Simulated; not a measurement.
We consider chalcopyrite ZnSiP₂, described by PBEsol (PAW).

Settings: plane-wave cutoff 520 eV, 10×10×10 k mesh, Fermi–Dirac smearing 0.01 eV, scalar-relativistic PAW data made under PBE.

Cell (measured lattice):

```
ZnP2Si
1.0
   -2.69960     2.69960     5.21750
    2.69960    -2.69960     5.21750
    2.69960     2.69960    -5.21750
Zn Si P
2 2 4
Direct
  0.00000   0.00000   0.00000
  0.75000   0.25000   0.50000
  0.50000   0.50000   0.00000
  0.25000   0.75000   0.50000
  0.87500   0.85974   0.48474
  0.14026   0.62500   0.01526
  0.37500   0.39026   0.51526
  0.60974   0.12500   0.98474
```

Question: Predict the band gap.

Answer: 
- band gap: 1.13 eV (direct)

Measured, for comparison: band gap 2.1 eV (temperature not stated, no zero-point or thermal correction, single crystal, optical, our sources range from 2.07 to 2.30; as tabulated in Martinez et al. (2015), arXiv:1506.05371). Computed (rounded) less measured: band gap -0.97 eV (-0.94 eV to -1.17 eV over the range).

Note: cell and atoms aren't relaxed at this level (pressure -1.4 GPa).

Static lattice: no zero-point or thermal effects.

The result took roughly 2.1 core-minutes.
